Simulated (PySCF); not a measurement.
# CH₆Si: core binding energies at several levels of theory, part 2 of 3

PySCF 2.14.0. Atoms count from 0. The steps go on from the part before.

## 8. Core-electron binding energies: TPSS, X2C

Job settings and geometry (Å):

```
{"job": {"kind": "xps", "xc": "TPSS"}, "charge": 0, "multiplicity": 1}
C     -1.000315    -0.092418     0.207599
Si     0.841217     0.086311    -0.121616
H     -1.319814     0.576002     1.021392
H     -1.247640    -1.125396     0.497052
H     -1.583978     0.159279    -0.691038
H      1.175225     1.490194    -0.516428
H      1.272443    -0.824799    -1.227081
H      1.634036    -0.254765     1.100489
```

Level: delta-SCF UKS TPSS, pcX-2 on the ionised atom, pcseg-1 elsewhere, spin-free X2C.

The program printed:

```text
ground state, core basis on atom 0 (C), 93 functions
  cycle   1  E = -331.76744950  |g| = 3.96e-01
  cycle   2  E = -331.72305506  |g| = 5.54e-01
  cycle   3  E = -331.80756861  |g| = 3.50e-02
  cycle   4  E = -331.80802461  |g| = 8.19e-03
  cycle   5  E = -331.80805206  |g| = 1.69e-03
  cycle   6  E = -331.80805307  |g| = 3.79e-04
  E(ground) = -331.80849504 Eh
hole in C 1s of atom 0
  cycle   1  E = -320.57494082  |g| = 1.52e+00
  cycle   2  E = -319.93919389  |g| = 1.83e+00
  cycle   3  E = -321.10376980  |g| = 2.76e-01
  cycle   4  E = -321.13459041  |g| = 4.49e-02
  cycle   5  E = -321.13555168  |g| = 7.44e-03
  cycle   6  E = -321.13558294  |g| = 2.53e-03
  cycle   7  E = -321.13558843  |g| = 7.90e-04
  cycle   8  E = -321.13558799  |g| = 2.81e-04
  E(ion) = -321.13603160 Eh   <S^2> = 0.7615   hole on atom = 1.000   binding energy = 290.413 eV
ground state, core basis on atom 1 (Si), 104 functions
  cycle   1  E = -331.87247776  |g| = 1.39e+00
  cycle   2  E = -331.87255380  |g| = 3.59e-02
  cycle   3  E = -331.87255237  |g| = 2.49e-02
  cycle   4  E = -331.87262798  |g| = 4.73e-03
  cycle   5  E = -331.87263524  |g| = 7.63e-04
  cycle   6  E = -331.87263487  |g| = 1.14e-04
  E(ground) = -331.87260883 Eh
hole in Si 1s of atom 1
  cycle   1  E = -262.97583417  |g| = 4.40e+00
  cycle   2  E = -263.28259925  |g| = 2.10e+00
  cycle   3  E = -263.86933126  |g| = 5.85e-01
  cycle   4  E = -264.01888936  |g| = 2.29e-01
  cycle   5  E = -264.04798031  |g| = 6.61e-02
  cycle   6  E = -264.05037935  |g| = 1.31e-02
  cycle   7  E = -264.05047624  |g| = 1.64e-03
  cycle   8  E = -264.05047725  |g| = 3.22e-04
  E(ion) = -264.05045265 Eh   <S^2> = 0.7517   hole on atom = 1.000   binding energy = 1845.535 eV
hole in Si 2p of atom 1
  cycle   1  E = -327.63969085  |g| = 1.22e+00
  cycle   2  E = -327.63321736  |g| = 1.01e+00
  cycle   3  E = -327.94599993  |g| = 1.54e-01
  cycle   4  E = -327.95835645  |g| = 7.21e-02
  cycle   5  E = -327.96086972  |g| = 2.74e-02
  cycle   6  E = -327.96130239  |g| = 2.26e-03
  cycle   7  E = -327.96130544  |g| = 6.37e-04
  cycle   8  E = -327.96130500  |g| = 1.25e-04
  E(ion) = -327.96129117 Eh   <S^2> = 0.7521   hole on atom = 1.002   binding energy = 106.432 eV
  2p3/2 = 106.234 eV   2p1/2 = 106.855 eV
```

Run time: 11 s. Hardware: 1 thread of Arm Neoverse N1, shared host; peak memory 0.38 GiB.

Binding energies by hole, beside the orbital energy of the ground state; the difference holds orbital relaxation and, for a density functional, its self-interaction error:

```
       hole  stands for                 environment  ΔSCF (eV; 2p as the shell's mean)  −ε (eV)   ⟨S²⟩  measured (eV)
  C1s on C0          C0  methyl carbon bonded to Si                             290.41    271.7  0.762         290.31
Si1s on Si1         Si1    silicon bonded to C, 3 H                            1845.53   1790.5  0.752              –
Si2p on Si1         Si1    silicon bonded to C, 3 H                             106.44     94.5  0.752         106.82
```

Measured: gas; Motozaki, Otsuka, Endo, Chong, Polym. J. 2004, 36, 600; gas; Xu, Prendergast, Qian, J. Chem. Theory Comput. 2022, 18, 5471.

With the spin-orbit splitting: Si1 2p3/2 106.23, 2p1/2 106.86 eV. The table gives each 2p level as the mean over the whole 2p shell (two parts 2p3/2, one part 2p1/2), which differs a little from the single hole in the log.

## 9. Core-electron binding energies: HF, X2C

Settings changed since step 8:

```diff
@@ -1,2 +1,2 @@
-{"job": {"kind": "xps", "xc": "TPSS"}, "charge": 0, "multiplicity": 1}
+{"job": {"kind": "xps", "xc": "HF"}, "charge": 0, "multiplicity": 1}
 C     -1.000315    -0.092418     0.207599
```

Method: delta-SCF UKS HF, pcX-2 on the ionised atom, pcseg-1 elsewhere, spin-free X2C.

The program printed:

```text
ground state, core basis on atom 0 (C), 93 functions
  cycle   1  E = -330.82307356  |g| = 2.25e-01
  cycle   2  E = -330.84453875  |g| = 5.70e-02
  cycle   3  E = -330.84628080  |g| = 1.09e-02
  cycle   4  E = -330.84633313  |g| = 2.92e-03
  cycle   5  E = -330.84633759  |g| = 8.48e-04
  cycle   6  E = -330.84633803  |g| = 1.94e-04
  E(ground) = -330.84633803 Eh
hole in C 1s of atom 0
  cycle   1  E = -319.62745344  |g| = 1.49e+00
  cycle   2  E = -319.99197915  |g| = 7.51e-01
  cycle   3  E = -320.17666113  |g| = 9.51e-02
  cycle   4  E = -320.18045646  |g| = 1.94e-02
  cycle   5  E = -320.18104817  |g| = 1.13e-02
  cycle   6  E = -320.18137284  |g| = 3.13e-03
  cycle   7  E = -320.18139613  |g| = 6.56e-04
  cycle   8  E = -320.18139685  |g| = 1.90e-04
  E(ion) = -320.18139685 Eh   <S^2> = 0.7839   hole on atom = 1.000   binding energy = 290.208 eV
ground state, core basis on atom 1 (Si), 104 functions
  cycle   1  E = -330.91380085  |g| = 7.22e-02
  cycle   2  E = -330.91397751  |g| = 7.12e-03
  cycle   3  E = -330.91398753  |g| = 2.08e-03
  cycle   4  E = -330.91398889  |g| = 6.17e-04
  cycle   5  E = -330.91398907  |g| = 1.24e-04
  E(ground) = -330.91398907 Eh
hole in Si 1s of atom 1
  cycle   1  E = -261.98129726  |g| = 4.32e+00
  cycle   2  E = -262.93202688  |g| = 9.99e-01
  cycle   3  E = -263.02433154  |g| = 7.46e-02
  cycle   4  E = -263.02572575  |g| = 1.31e-02
  cycle   5  E = -263.02583232  |g| = 4.68e-03
  cycle   6  E = -263.02586316  |g| = 2.50e-03
  cycle   7  E = -263.02587633  |g| = 1.41e-03
  cycle   8  E = -263.02588279  |g| = 5.13e-04
  cycle   9  E = -263.02588363  |g| = 1.22e-04
  E(ion) = -263.02588363 Eh   <S^2> = 0.7550   hole on atom = 1.000   binding energy = 1847.329 eV
hole in Si 2p of atom 1
  cycle   1  E = -326.69301944  |g| = 1.20e+00
  cycle   2  E = -326.98081351  |g| = 3.86e-01
  cycle   3  E = -327.00559719  |g| = 2.65e-02
  cycle   4  E = -327.00604630  |g| = 9.65e-03
  cycle   5  E = -327.00615956  |g| = 5.20e-03
  cycle   6  E = -327.00621587  |g| = 2.70e-03
  cycle   7  E = -327.00623459  |g| = 1.16e-03
  cycle   8  E = -327.00623825  |g| = 3.76e-04
  E(ion) = -327.00623825 Eh   <S^2> = 0.7603   hole on atom = 1.002   binding energy = 106.335 eV
  2p3/2 = 106.143 eV   2p1/2 = 106.738 eV
```

Wall time 4.1 s (1 thread of Arm Neoverse N1, shared host); peak memory 0.38 GiB.

Binding energies by hole, beside the orbital energy of the ground state; the difference holds orbital relaxation and, for a density functional, its self-interaction error:

```
       hole  stands for                 environment  ΔSCF (eV; 2p as the shell's mean)  −ε (eV)   ⟨S²⟩  measured (eV)
  C1s on C0          C0  methyl carbon bonded to Si                             290.21    305.3  0.784         290.31
Si1s on Si1         Si1    silicon bonded to C, 3 H                            1847.33   1875.8  0.755              –
Si2p on Si1         Si1    silicon bonded to C, 3 H                             106.34    114.9  0.760         106.82
```

Measured: gas; Motozaki, Otsuka, Endo, Chong, Polym. J. 2004, 36, 600; gas; Xu, Prendergast, Qian, J. Chem. Theory Comput. 2022, 18, 5471.

With the spin-orbit splitting: Si1 2p3/2 106.14, 2p1/2 106.74 eV. The table gives each 2p level as the mean over the whole 2p shell (two parts 2p3/2, one part 2p1/2), which differs a little from the single hole in the log.

## 10. Core holes by ΔSCF: CAM-B3LYP, X2C

Settings changed since step 9:

```diff
@@ -1,2 +1,2 @@
-{"job": {"kind": "xps", "xc": "HF"}, "charge": 0, "multiplicity": 1}
+{"job": {"kind": "xps", "xc": "CAM-B3LYP"}, "charge": 0, "multiplicity": 1}
 C     -1.000315    -0.092418     0.207599
```

With the program's defaults for keys left out, this is: delta-SCF UKS CAM-B3LYP, pcX-2 on the ionised atom, pcseg-1 elsewhere, spin-free X2C.

The program printed:

```text
ground state, core basis on atom 0 (C), 93 functions
  cycle   1  E = -331.73209264  |g| = 2.36e-01
  cycle   2  E = -331.73682256  |g| = 1.98e-01
  cycle   3  E = -331.74636027  |g| = 1.80e-02
  cycle   4  E = -331.74646086  |g| = 3.41e-03
  cycle   5  E = -331.74646278  |g| = 5.57e-04
  cycle   6  E = -331.74646384  |g| = 7.11e-05
  E(ground) = -331.74633964 Eh
hole in C 1s of atom 0
  cycle   1  E = -320.51976661  |g| = 1.51e+00
  cycle   2  E = -320.44749641  |g| = 1.36e+00
  cycle   3  E = -321.06213697  |g| = 1.78e-01
  cycle   4  E = -321.07437242  |g| = 1.46e-02
  cycle   5  E = -321.07449517  |g| = 3.38e-03
  cycle   6  E = -321.07451491  |g| = 1.29e-03
  cycle   7  E = -321.07451793  |g| = 2.07e-04
  E(ion) = -321.07439030 Eh   <S^2> = 0.7602   hole on atom = 1.000   binding energy = 290.399 eV
ground state, core basis on atom 1 (Si), 104 functions
  cycle   1  E = -331.81420229  |g| = 1.77e-01
  cycle   2  E = -331.81437587  |g| = 2.95e-02
  cycle   3  E = -331.81441488  |g| = 1.23e-02
  cycle   4  E = -331.81442531  |g| = 9.95e-04
  cycle   5  E = -331.81442580  |g| = 2.21e-04
  E(ground) = -331.81442493 Eh
hole in Si 1s of atom 1
  cycle   1  E = -262.91890694  |g| = 4.39e+00
  cycle   2  E = -263.59984162  |g| = 1.74e+00
  cycle   3  E = -263.96333063  |g| = 2.73e-01
  cycle   4  E = -263.98742873  |g| = 6.97e-02
  cycle   5  E = -263.98986213  |g| = 1.34e-02
  cycle   6  E = -263.98995383  |g| = 2.37e-03
  cycle   7  E = -263.98995727  |g| = 4.53e-04
  E(ion) = -263.98997130 Eh   <S^2> = 0.7517   hole on atom = 1.000   binding energy = 1845.597 eV
hole in Si 2p of atom 1
  cycle   1  E = -327.56561948  |g| = 1.22e+00
  cycle   2  E = -327.75316867  |g| = 7.55e-01
  cycle   3  E = -327.88521418  |g| = 4.39e-02
  cycle   4  E = -327.88596145  |g| = 2.54e-02
  cycle   5  E = -327.88628211  |g| = 5.44e-03
  cycle   6  E = -327.88629968  |g| = 1.08e-03
  cycle   7  E = -327.88630136  |g| = 3.94e-04
  E(ion) = -327.88630192 Eh   <S^2> = 0.7522   hole on atom = 1.002   binding energy = 106.890 eV
  2p3/2 = 106.694 eV   2p1/2 = 107.313 eV
```

It took 12 s on 1 thread of Arm Neoverse N1, shared host; peak memory 0.42 GiB.

The holes in one table. −ε is the ground-state orbital energy:

```
       hole  stands for                 environment  ΔSCF (eV; 2p as the shell's mean)  −ε (eV)   ⟨S²⟩  measured (eV)
  C1s on C0          C0  methyl carbon bonded to Si                             290.40    278.6  0.760         290.31
Si1s on Si1         Si1    silicon bonded to C, 3 H                            1845.60   1804.6  0.752              –
Si2p on Si1         Si1    silicon bonded to C, 3 H                             106.90    100.6  0.752         106.82
```

Measured: gas; Motozaki, Otsuka, Endo, Chong, Polym. J. 2004, 36, 600; gas; Xu, Prendergast, Qian, J. Chem. Theory Comput. 2022, 18, 5471.

With the spin-orbit splitting: Si1 2p3/2 106.69, 2p1/2 107.31 eV. The table gives each 2p level as the mean over the whole 2p shell (two parts 2p3/2, one part 2p1/2), which differs a little from the single hole in the log.

## 11. Core holes by ΔSCF: SCAN, X2C

Settings changed since step 10:

```diff
@@ -1,2 +1,2 @@
-{"job": {"kind": "xps", "xc": "CAM-B3LYP"}, "charge": 0, "multiplicity": 1}
+{"job": {"kind": "xps", "basis": "pcX-1"}, "charge": 0, "multiplicity": 1}
 C     -1.000315    -0.092418     0.207599
```

Level: delta-SCF UKS SCAN, pcX-1 on the ionised atom, pcseg-1 elsewhere, spin-free X2C.

The program printed:

```text
ground state, core basis on atom 0 (C), 72 functions
  cycle   1  E = -331.68645366  |g| = 3.65e-01
  cycle   2  E = -331.65775209  |g| = 4.87e-01
  cycle   3  E = -331.72090149  |g| = 2.83e-02
  cycle   4  E = -331.72117356  |g| = 5.42e-03
  cycle   5  E = -331.72118339  |g| = 1.28e-03
  cycle   6  E = -331.72118332  |g| = 4.72e-04
  E(ground) = -331.75246192 Eh
hole in C 1s of atom 0
  cycle   1  E = -320.48978152  |g| = 1.50e+00
  cycle   2  E = -320.00483346  |g| = 1.67e+00
  cycle   3  E = -321.01571661  |g| = 2.92e-01
  cycle   4  E = -321.04848031  |g| = 3.53e-02
  cycle   5  E = -321.04902096  |g| = 7.74e-03
  cycle   6  E = -321.04905970  |g| = 2.58e-03
  cycle   7  E = -321.04906613  |g| = 9.78e-04
  cycle   8  E = -321.04906783  |g| = 3.41e-04
  E(ion) = -321.07927612 Eh   <S^2> = 0.7667   hole on atom = 1.000   binding energy = 290.432 eV
ground state, core basis on atom 1 (Si), 84 functions
  cycle   1  E = -331.81837135  |g| = 1.83e-01
  cycle   2  E = -331.81817383  |g| = 5.20e-02
  cycle   3  E = -331.81808082  |g| = 5.01e-02
  cycle   4  E = -331.81878294  |g| = 5.93e-03
  cycle   5  E = -331.81878751  |g| = 2.35e-04
  E(ground) = -331.80813023 Eh
hole in Si 1s of atom 1
  cycle   1  E = -262.90131229  |g| = 4.35e+00
  cycle   2  E = -263.27822995  |g| = 1.97e+00
  cycle   3  E = -263.80313146  |g| = 5.18e-01
  cycle   4  E = -263.93243345  |g| = 1.74e-01
  cycle   5  E = -263.94996521  |g| = 4.79e-02
  cycle   6  E = -263.95100974  |g| = 2.00e-02
  cycle   7  E = -263.95123507  |g| = 2.08e-03
  cycle   8  E = -263.95123724  |g| = 4.79e-04
  E(ion) = -263.94918841 Eh   <S^2> = 0.7523   hole on atom = 1.000   binding energy = 1846.536 eV
hole in Si 2p of atom 1
  cycle   1  E = -327.55755771  |g| = 1.22e+00
  cycle   2  E = -327.57447635  |g| = 9.50e-01
  cycle   3  E = -327.85972577  |g| = 1.39e-01
  cycle   4  E = -327.87003090  |g| = 5.89e-02
  cycle   5  E = -327.87175915  |g| = 2.26e-02
  cycle   6  E = -327.87205589  |g| = 2.89e-03
  cycle   7  E = -327.87205998  |g| = 5.70e-04
  cycle   8  E = -327.87206048  |g| = 1.46e-04
  E(ion) = -327.87313580 Eh   <S^2> = 0.7519   hole on atom = 1.002   binding energy = 107.077 eV
  2p3/2 = 106.876 eV   2p1/2 = 107.496 eV
```

Run time: 7.9 s. Hardware: 1 thread of Arm Neoverse N1, shared host; peak memory 0.42 GiB.

The holes in one table. −ε is the ground-state orbital energy:

```
       hole  stands for                 environment  ΔSCF (eV; 2p as the shell's mean)  −ε (eV)   ⟨S²⟩  measured (eV)
  C1s on C0          C0  methyl carbon bonded to Si                             290.43    273.3  0.767         290.31
Si1s on Si1         Si1    silicon bonded to C, 3 H                            1846.54   1793.1  0.752              –
Si2p on Si1         Si1    silicon bonded to C, 3 H                             107.08     96.0  0.752         106.82
```

Measured: gas; Motozaki, Otsuka, Endo, Chong, Polym. J. 2004, 36, 600; gas; Xu, Prendergast, Qian, J. Chem. Theory Comput. 2022, 18, 5471.

With the spin-orbit splitting: Si1 2p3/2 106.88, 2p1/2 107.50 eV. The table gives each 2p level as the mean over the whole 2p shell (two parts 2p3/2, one part 2p1/2), which differs a little from the single hole in the log.

## 12. Core holes by ΔSCF: SCAN, X2C

Settings changed since step 11:

```diff
@@ -1,2 +1,2 @@
-{"job": {"kind": "xps", "basis": "pcX-1"}, "charge": 0, "multiplicity": 1}
+{"job": {"kind": "xps", "basis": "cc-pCVTZ"}, "charge": 0, "multiplicity": 1}
 C     -1.000315    -0.092418     0.207599
```

Method: delta-SCF UKS SCAN, cc-pCVTZ on the ionised atom, pcseg-1 elsewhere, spin-free X2C.

The program printed:

```text
ground state, core basis on atom 0 (C), 91 functions
  cycle   1  E = -331.70353620  |g| = 3.83e-01
  cycle   2  E = -331.67053522  |g| = 5.13e-01
  cycle   3  E = -331.74062967  |g| = 3.11e-02
  cycle   4  E = -331.74095599  |g| = 6.23e-03
  cycle   5  E = -331.74096793  |g| = 1.49e-03
  cycle   6  E = -331.74096921  |g| = 5.98e-04
  cycle   7  E = -331.74096932  |g| = 5.27e-05
  E(ground) = -331.77213157 Eh
hole in C 1s of atom 0
  cycle   1  E = -320.50643446  |g| = 1.50e+00
  cycle   2  E = -320.00942398  |g| = 1.68e+00
  cycle   3  E = -321.03375018  |g| = 2.88e-01
  cycle   4  E = -321.06614497  |g| = 4.18e-02
  cycle   5  E = -321.06684202  |g| = 9.20e-03
  cycle   6  E = -321.06688994  |g| = 3.52e-03
  cycle   7  E = -321.06690023  |g| = 1.08e-03
  cycle   8  E = -321.06690198  |g| = 4.48e-04
  E(ion) = -321.09696927 Eh   <S^2> = 0.7672   hole on atom = 1.000   binding energy = 290.486 eV
ground state, core basis on atom 1 (Si), 103 functions
  cycle   1  E = -331.77888519  |g| = 7.63e-02
  cycle   2  E = -331.77892861  |g| = 3.09e-02
  cycle   3  E = -331.77898620  |g| = 1.32e-02
  cycle   4  E = -331.77903447  |g| = 3.04e-03
  cycle   5  E = -331.77903660  |g| = 3.80e-04
  E(ground) = -331.76884517 Eh
hole in Si 1s of atom 1
  cycle   1  E = -262.88442081  |g| = 4.10e+00
  cycle   2  E = -263.23367544  |g| = 1.99e+00
  cycle   3  E = -263.78656734  |g| = 4.96e-01
  cycle   4  E = -263.91248265  |g| = 1.68e-01
  cycle   5  E = -263.92828848  |g| = 4.76e-02
  cycle   6  E = -263.92940889  |g| = 1.74e-02
  cycle   7  E = -263.92957217  |g| = 2.77e-03
  cycle   8  E = -263.92957404  |g| = 7.69e-04
  cycle   9  E = -263.92957603  |g| = 1.70e-04
  E(ion) = -263.92783325 Eh   <S^2> = 0.7524   hole on atom = 1.000   binding energy = 1846.048 eV
hole in Si 2p of atom 1
  cycle   1  E = -327.51940281  |g| = 1.25e+00
  cycle   2  E = -327.52808124  |g| = 9.65e-01
  cycle   3  E = -327.82149758  |g| = 1.60e-01
  cycle   4  E = -327.83490894  |g| = 6.80e-02
  cycle   5  E = -327.83727256  |g| = 2.45e-02
  cycle   6  E = -327.83761819  |g| = 4.18e-03
  cycle   7  E = -327.83762517  |g| = 1.19e-03
  cycle   8  E = -327.83762565  |g| = 1.42e-04
  E(ion) = -327.83907284 Eh   <S^2> = 0.7522   hole on atom = 1.003   binding energy = 106.935 eV
  2p3/2 = 106.739 eV   2p1/2 = 107.355 eV
```

It took 12 s on 1 thread of Arm Neoverse N1, shared host; peak memory 0.42 GiB.

The holes in one table. −ε is the ground-state orbital energy:

```
       hole  stands for                 environment  ΔSCF (eV; 2p as the shell's mean)  −ε (eV)   ⟨S²⟩  measured (eV)
  C1s on C0          C0  methyl carbon bonded to Si                             290.49    273.3  0.767         290.31
Si1s on Si1         Si1    silicon bonded to C, 3 H                            1846.05   1792.5  0.752              –
Si2p on Si1         Si1    silicon bonded to C, 3 H                             106.94     96.0  0.752         106.82
```

Measured: gas; Motozaki, Otsuka, Endo, Chong, Polym. J. 2004, 36, 600; gas; Xu, Prendergast, Qian, J. Chem. Theory Comput. 2022, 18, 5471.

With the spin-orbit splitting: Si1 2p3/2 106.74, 2p1/2 107.36 eV. The table gives each 2p level as the mean over the whole 2p shell (two parts 2p3/2, one part 2p1/2), which differs a little from the single hole in the log.

## 13. Core holes by ΔSCF: SCAN, X2C

Settings changed since step 12:

```diff
@@ -1,2 +1,2 @@
-{"job": {"kind": "xps", "basis": "cc-pCVTZ"}, "charge": 0, "multiplicity": 1}
+{"job": {"kind": "xps", "basis": "def2-TZVP"}, "charge": 0, "multiplicity": 1}
 C     -1.000315    -0.092418     0.207599
```

Method: delta-SCF UKS SCAN, def2-TZVP on the ionised atom, pcseg-1 elsewhere, spin-free X2C.

The program printed:

```text
ground state, core basis on atom 0 (C), 79 functions
  cycle   1  E = -331.70205707  |g| = 3.80e-01
  cycle   2  E = -331.66869253  |g| = 5.10e-01
  cycle   3  E = -331.73935780  |g| = 2.97e-02
  cycle   4  E = -331.73968317  |g| = 5.89e-03
  cycle   5  E = -331.73969526  |g| = 1.38e-03
  cycle   6  E = -331.73969528  |g| = 5.79e-04
  cycle   7  E = -331.73969524  |g| = 4.33e-05
  E(ground) = -331.77129140 Eh
hole in C 1s of atom 0
  cycle   1  E = -320.50639471  |g| = 1.46e+00
  cycle   2  E = -320.05918223  |g| = 1.52e+00
  cycle   3  E = -321.00323540  |g| = 3.32e-01
  cycle   4  E = -321.05157035  |g| = 3.30e-02
  cycle   5  E = -321.05213927  |g| = 8.97e-03
  cycle   6  E = -321.05219132  |g| = 2.62e-03
  cycle   7  E = -321.05220035  |g| = 1.02e-03
  cycle   8  E = -321.05220199  |g| = 3.35e-04
  E(ion) = -321.08249588 Eh   <S^2> = 0.7655   hole on atom = 1.000   binding energy = 290.857 eV
ground state, core basis on atom 1 (Si), 81 functions
  cycle   1  E = -331.76515585  |g| = 4.05e-02
  cycle   2  E = -331.76515663  |g| = 2.82e-02
  cycle   3  E = -331.76527381  |g| = 8.31e-03
  cycle   4  E = -331.76529589  |g| = 8.54e-04
  cycle   5  E = -331.76529478  |g| = 3.56e-04
  E(ground) = -331.75559153 Eh
hole in Si 1s of atom 1
  cycle   1  E = -262.82888555  |g| = 2.95e+00
  cycle   2  E = -263.15789433  |g| = 1.54e+00
  cycle   3  E = -263.64835271  |g| = 4.07e-01
  cycle   4  E = -263.75025142  |g| = 1.14e-01
  cycle   5  E = -263.75737621  |g| = 4.12e-02
  cycle   6  E = -263.75837988  |g| = 6.45e-03
  cycle   7  E = -263.75840064  |g| = 1.52e-03
  cycle   8  E = -263.75840285  |g| = 3.98e-04
  E(ion) = -263.75694879 Eh   <S^2> = 0.7521   hole on atom = 1.000   binding energy = 1850.337 eV
hole in Si 2p of atom 1
  cycle   1  E = -327.50364849  |g| = 1.18e+00
  cycle   2  E = -327.51658166  |g| = 8.68e-01
  cycle   3  E = -327.79588257  |g| = 1.64e-01
  cycle   4  E = -327.81213049  |g| = 5.21e-02
  cycle   5  E = -327.81339807  |g| = 2.26e-02
  cycle   6  E = -327.81370137  |g| = 2.43e-03
  cycle   7  E = -327.81370434  |g| = 6.89e-04
  cycle   8  E = -327.81370426  |g| = 1.34e-04
  E(ion) = -327.81655089 Eh   <S^2> = 0.7518   hole on atom = 1.003   binding energy = 107.187 eV
  2p3/2 = 106.993 eV   2p1/2 = 107.603 eV
```

Wall time 9.1 s (1 thread of Arm Neoverse N1, shared host); peak memory 0.42 GiB.

The holes in one table. −ε is the ground-state orbital energy:

```
       hole  stands for                 environment  ΔSCF (eV; 2p as the shell's mean)  −ε (eV)   ⟨S²⟩  measured (eV)
  C1s on C0          C0  methyl carbon bonded to Si                             290.86    273.3  0.766         290.31
Si1s on Si1         Si1    silicon bonded to C, 3 H                            1850.34   1794.1  0.752              –
Si2p on Si1         Si1    silicon bonded to C, 3 H                             107.20     96.0  0.752         106.82
```

Measured: gas; Motozaki, Otsuka, Endo, Chong, Polym. J. 2004, 36, 600; gas; Xu, Prendergast, Qian, J. Chem. Theory Comput. 2022, 18, 5471.

With the spin-orbit splitting: Si1 2p3/2 106.99, 2p1/2 107.60 eV. The table gives each 2p level as the mean over the whole 2p shell (two parts 2p3/2, one part 2p1/2), which differs a little from the single hole in the log.

[end of part 2 of 3]
